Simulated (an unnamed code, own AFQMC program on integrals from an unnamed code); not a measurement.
# BN (triplet): AFQMC on the coupled-cluster ladder, aug-cc-pVTZ, part 2 of 2

unnamed code, Gaussian basis, and an in-house AFQMC program on its integrals; all values are calculated; aug-cc-pVTZ, frozen cores. Earlier steps stand in the parts before.

## (10) CCSD(T) on UHF

The input, in.yaml:

```yaml
crystal:
  periodic: [false, false, false]
  atoms:
    - {symbol: B, position_ang: [0.000000, 0.000000, 0.000000]}
    - {symbol: N, position_ang: [0.000000, 0.000000, 1.261538]}
basis:
  gaussian: {orbitals: "def2-TZVPPD.json"}
magnetization: {spin_polarized: true, initial_magnetization: 2}
correlation: {method: ccsd_t, electrons: outside_noble_gas}
```

On the command line:

```sh
$ dft run in.yaml --threads 1 --pin off --events-out ev --progress --plain --max-ram 16896MiB --backend cuda --devices 0, --max-vram 18GiB
```

Output, shortened:

```text
Functional definition: HF
  name "HF"
  cite "Fock, Z. Phys. 61, 126 (1930) doi:10.1007/BF01340294"
  parent pbe
[...]
466 factors; integrals over basis functions are off by at most 1.3e-3 eV
[...]
mean field -2150.19638488 eV, -79.0182596889 hartree, gradient 6.7e-6 eV, S^2 2.031229; 12 other end points of the search recorded, 0 dependent functions left out
determinant -2150.19638488 eV, -79.0182596889 hartree, with singles and doubles -2156.59237498 eV, -79.2533079897 hartree
determinant -2148.82166706 eV, -78.9677397410 hartree, with singles and doubles -2154.74599387 eV, -79.1854547355 hartree
determinant -2148.80250807 eV, -78.9670356608 hartree, with singles and doubles -2155.47234113 eV, -79.2121475048 hartree
2 core orbitals not correlated: weight in the atoms' cores, before any rotation towards them, 1.000 or more for the frozen orbitals, at most 0.000 for the correlated occupied ones
reference -2150.19638488 eV, -79.0182596889 hartree; 5, 3 occupied and 67, 69 virtual orbitals, 466 factors
second order -5.86324967 eV of doubles, -0.00000000 eV of singles
cycle   1  -6.34223473 eV  change   -4.0e-1 eV  update   2.3e-2
[...]
cycle  11  -6.37497247 eV  change   -3.6e-6 eV  update   9.3e-6
perturbative correction -0.31410105 eV, -0.0115430008 hartree
Total energy: -2156.88545840 eV, -79.2640786068 hartree
```

Wall time 8.5 s (1 × NVIDIA H100 80GB HBM3 with 1 thread of AMD EPYC 7R13 (Zen 3), shared host); peak host memory 1.8 GiB.

From the report: ⟨S²⟩ of the determinant 2.031 (pure triplet: 2.00); correlation -6.6891 eV; T1 0.036; largest double amplitude 0.05.

## (11) CCSD(T) on UHF

Changes to in.yaml since step 10:

```diff
@@ -6,3 +6,3 @@
 basis:
-  gaussian: {orbitals: "def2-TZVPPD.json"}
+  gaussian: {orbitals: "def2-QZVPPD.json"}
 magnetization: {spin_polarized: true, initial_magnetization: 2}
```

Launched as before.

Output, shortened:

```text
Functional definition: HF
  name "HF"
  cite "Fock, Z. Phys. 61, 126 (1930) doi:10.1007/BF01340294"
  parent pbe
[...]
753 factors; integrals over basis functions are off by at most 1.1e-3 eV
[...]
mean field -2150.29020000 eV, -79.0217073309 hartree, gradient 5.6e-6 eV, S^2 2.031531; 12 other end points of the search recorded, 0 dependent functions left out
determinant -2150.29020000 eV, -79.0217073309 hartree, with singles and doubles -2157.12619621 eV, -79.2729255581 hartree
determinant -2148.91635366 eV, -78.9712194092 hartree, with singles and doubles -2155.25742672 eV, -79.2042495461 hartree
determinant -2148.89555948 eV, -78.9704552370 hartree, with singles and doubles -2155.99073671 eV, -79.2311981911 hartree
2 core orbitals not correlated: weight in the atoms' cores, before any rotation towards them, 1.000 or more for the frozen orbitals, at most 0.000 for the correlated occupied ones
reference -2150.29020000 eV, -79.0217073309 hartree; 5, 3 occupied and 119, 121 virtual orbitals, 753 factors
second order -6.30320878 eV of doubles, -0.00000000 eV of singles
cycle   1  -6.70468201 eV  change   -5.9e-1 eV  update   2.3e-2
[...]
cycle  11  -6.74065055 eV  change   -6.1e-6 eV  update   8.9e-6
perturbative correction -0.34236623 eV, -0.0125817267 hartree
Total energy: -2157.37321677 eV, -79.2820033963 hartree
```

It took 10 s on 1 × NVIDIA H100 80GB HBM3 with 1 thread of AMD EPYC 7R13 (Zen 3), shared host; peak host memory 1.8 GiB.

From the report: ⟨S²⟩ of the determinant 2.032 (pure triplet: 2.00); correlation -7.0830 eV; T1 0.035; largest double amplitude 0.05.

## (12) Phaseless AFQMC, CISD trial on UHF

It reads the integrals that the CCSD(T) run on this determinant wrote.

On the command line:

```sh
$ afqmc ham --method phaseless --trial cisd --walkers 600 --populations 10 --least-time 60 --time-step 0.005 --steps-per-block 50 --equilibration-blocks 28 --max-blocks 4000 --target-error 0.00017 --factor-cut 1e-05 --start spin_pure --seed 369 --release-times 0.24,0.51,0.99,1.62,2.4 --release-step 0.03 --release-every 3 --taylor-order 6
```

Output:

```text
orbitals 90  electrons 5 3  factors 552 of 552
reference energy -79.01616662 Eh
CCSD correlation -0.23739293 Eh in 15 cycles, weight of the determinant in the CISD state 0.8905
energy of the start -79.252232 Eh
 block  time / (1/Eh)  mean weight  energy / Eh
     1     0.250  0.9998  -79.253735
     2     0.500  0.9997  -79.257935
     3     0.750  0.9993  -79.259708
     4     1.000  0.9997  -79.259799
     5     1.250  0.9995  -79.263263
     6     1.500  0.9997  -79.263397
     7     1.750  1.0002  -79.262970
     8     2.000  0.9998  -79.267268
     9     2.250  1.0004  -79.267003
    10     2.500  1.0007  -79.267581
    15     3.750  0.9993  -79.262486
    22     5.500  1.0001  -79.265071
    29     7.250  0.9999  -79.264200
    36     9.000  1.0011  -79.264066
    43    10.750  0.9996  -79.262092
    50    12.500  1.0000  -79.265280
    57    14.250  1.0004  -79.265445
    64    16.000  0.9999  -79.267483
    71    17.750  1.0000  -79.269183
    78    19.500  1.0009  -79.266472
    85    21.250  1.0016  -79.266974
    92    23.000  1.0007  -79.265510
    99    24.750  1.0009  -79.267372
   106    26.500  0.9991  -79.264429
   113    28.250  1.0007  -79.265660
   120    30.000  0.9998  -79.266304
   127    31.750  0.9995  -79.266399
   134    33.500  1.0009  -79.263660
   141    35.250  1.0001  -79.265488
   148    37.000  1.0002  -79.267820
   155    38.750  1.0011  -79.265804
   162    40.500  0.9997  -79.263228
   169    42.250  1.0001  -79.264795
   176    44.000  1.0009  -79.265536
   183    45.750  0.9993  -79.265415
   190    47.500  1.0000  -79.263338
   197    49.250  1.0008  -79.266828
   204    51.000  0.9993  -79.272292
   211    52.750  0.9995  -79.264165
   218    54.500  1.0008  -79.264375
   225    56.250  1.0003  -79.264853
   232    58.000  0.9998  -79.263214
   239    59.750  1.0004  -79.267301
   246    61.500  1.0001  -79.265749
   253    63.250  1.0005  -79.265282
   260    65.000  0.9996  -79.267354
   267    66.750  0.9994  -79.264063
   274    68.500  0.9993  -79.265978
   281    70.250  1.0005  -79.262156
   288    72.000  1.0013  -79.264232
   295    73.750  0.9996  -79.264257
   302    75.500  0.9993  -79.264561
error from the spread of 10 populations
released: time / (1/Eh)  energy / Eh  error  mean overlap
  0.24  -79.266334  0.000218  0.9990
  0.51  -79.266924  0.000148  0.9930
  0.99  -79.267229  0.000179  0.9883
  1.62  -79.266958  0.000331  0.9786
  2.40  -79.267894  0.000352  0.9593
energy -79.265887 +/- 0.000219 Eh
```

Energy -2156.9347 ± 0.0060 eV. Caveats: constraint bias not in the error.

## (13) Phaseless AFQMC, single-determinant trial on UHF

It reads the integrals that the CCSD(T) run on this determinant wrote.

On the command line:

```sh
$ afqmc ham --method phaseless --trial hf --walkers 600 --populations 10 --least-time 40 --time-step 0.005 --steps-per-block 20 --equilibration-blocks 112 --max-blocks 4000 --target-error 0.0008500000000000001 --factor-cut 1e-05 --start spin_pure --seed 948 --taylor-order 6
```

Output:

```text
orbitals 90  electrons 5 3  factors 552 of 552
reference energy -79.01616662 Eh
CCSD correlation -0.23739293 Eh in 15 cycles, weight of the determinant in the CISD state 0.8905
energy of the start -79.017032 Eh
 block  time / (1/Eh)  mean weight  energy / Eh
     1     0.100  1.0019  -79.090315
     2     0.200  1.0019  -79.138474
     3     0.300  1.0023  -79.168480
     4     0.400  1.0012  -79.180249
     5     0.500  1.0017  -79.196482
     6     0.600  1.0015  -79.201639
     7     0.700  1.0012  -79.214450
     8     0.800  1.0006  -79.214398
     9     0.900  0.9998  -79.228347
    10     1.000  1.0013  -79.238304
    18     1.800  1.0004  -79.264164
    35     3.500  1.0006  -79.277278
    52     5.200  0.9995  -79.251223
    69     6.900  0.9996  -79.267547
    86     8.600  1.0003  -79.259218
   103    10.300  1.0004  -79.260514
   120    12.000  1.0001  -79.252803
   137    13.700  1.0012  -79.261893
   154    15.400  1.0000  -79.256976
   171    17.100  0.9990  -79.278695
   188    18.800  1.0013  -79.269738
   205    20.500  0.9996  -79.256520
   222    22.200  0.9998  -79.257881
   239    23.900  1.0006  -79.262283
   256    25.600  1.0009  -79.261055
   273    27.300  0.9998  -79.245190
   290    29.000  1.0004  -79.261225
   307    30.700  1.0010  -79.254903
   324    32.400  1.0004  -79.270683
   341    34.100  0.9993  -79.261546
   358    35.800  1.0013  -79.259095
   375    37.500  0.9996  -79.256615
   392    39.200  1.0018  -79.272767
   409    40.900  1.0009  -79.265194
   426    42.600  1.0012  -79.276895
   443    44.300  1.0005  -79.260214
   460    46.000  0.9993  -79.248347
   477    47.700  0.9998  -79.258035
   494    49.400  1.0003  -79.256486
   511    51.100  1.0004  -79.262522
   528    52.800  0.9999  -79.266921
   545    54.500  0.9996  -79.278568
   562    56.200  1.0002  -79.261839
   579    57.900  1.0006  -79.257202
   596    59.600  0.9989  -79.270156
   613    61.300  1.0005  -79.268723
   630    63.000  0.9992  -79.266226
   647    64.700  0.9997  -79.269235
   664    66.400  1.0012  -79.271848
   681    68.100  0.9987  -79.258087
error from the spread of 10 populations
energy -79.262510 +/- 0.001017 Eh
```

Hardware: 1 × NVIDIA H100 80GB HBM3 with 2 threads of AMD EPYC 7R13 (Zen 3), shared host.

Energy -2156.8428 ± 0.0277 eV. Caveats: constraint bias not in the error.

## (14) Free-projection AFQMC, CISD trial on UHF

It reads the integrals that the CCSD(T) run on this determinant wrote.

On the command line:

```sh
$ afqmc ham --method free --trial cisd --walkers 600 --time-step 0.03 --max-blocks 4000 --target-error 0.00034 --factor-cut 1e-05 --seed 2144 --times 0,0.3,0.6,1.2,1.8,2.4,3.6,4.8,6 --taylor-order 8
```

Output:

```text
orbitals 90  electrons 5 3  factors 552 of 552
reference energy -79.01616662 Eh
CCSD correlation -0.23739293 Eh in 15 cycles, weight of the determinant in the CISD state 0.8905
repeat  energy at the last time / Eh  error
    10  -79.271553  0.001954
    20  -79.269899  0.001472
    30  -79.269126  0.001261
    40  -79.269105  0.001092
    50  -79.268531  0.000898
    60  -79.268356  0.000774
time / (1/Eh)  energy / Eh  error  mean overlap
  0.00  -79.253565  0.000059  1.1229
  0.30  -79.262375  0.000098  1.1210
  0.60  -79.264840  0.000094  1.1186
  1.20  -79.266252  0.000159  1.1243
  1.80  -79.266996  0.000193  1.1206
  2.40  -79.267137  0.000237  1.1244
  3.60  -79.267706  0.000342  1.1056
  4.80  -79.267068  0.000467  1.1060
  6.00  -79.267986  0.000718  1.1059
energy -79.267986 +/- 0.000718 Eh
```

Hardware: 1 × NVIDIA H100 80GB HBM3 with 2 threads of AMD EPYC 7R13 (Zen 3), shared host.

Energy -2156.9918 ± 0.0195 eV. Caveats: remainder of the start not in the error; error above the target.

## (15) AFQMC on the ladder

On the UHF determinant, counted from CCSDT(Q) (a yardstick, not exact):

```tsv
level	energy (eV)	from CCSDT(Q) (meV)	statistical error (meV)
HF	-2150.1394	+6843.7	
MP2	-2156.1042	+878.9	
CCSD	-2156.5992	+383.9	
CCSD(T)	-2156.9230	+60.1	
CCSDT(Q)	-2156.9831	0.0	
Phaseless AFQMC, CISD trial, step 0.005, 600 walkers	-2156.9347	+48.4	6.0
Phaseless AFQMC, single-determinant trial, step 0.005, 600 walkers	-2156.8428	+140.3	27.7
Free-projection AFQMC, CISD trial, step 0.03, 600 walkers	-2156.9918	-8.7	19.5
```

The functionals' totals stand on their own zeros and serve differences with other points: PBE -2158.680 eV; r2SCAN -2160.373 eV; PBE0 -2158.782 eV; B3LYP -2161.668 eV; wB97M-V -2160.826 eV; B2PLYP -2159.825 eV.

## (16) What came out

The summary covers parts 1 to 2.

| quantity | value |
| --- | --- |
| CCSD(T) on UHF from CCSDT(Q) | +60.1 meV |
| Phaseless AFQMC, CISD trial on UHF from CCSDT(Q) | +48.4 ± 6.0 meV |
| Phaseless AFQMC, single-determinant trial on UHF from CCSDT(Q) | +140.3 ± 27.7 meV |
| Free-projection AFQMC, CISD trial on UHF from CCSDT(Q) | -8.7 ± 19.5 meV |

**Reading.** On UHF the phaseless walk with the CISD trial lies +48.4 meV from CCSDT(Q), 8 times its error bar. Free projection has no constraint; at the last time it gives -8.7 ± 19.5 meV, and from a start that isn't spin pure other spins can mix in. Error bars are statistical and leave out the constraint, the time step and what remains of the start.
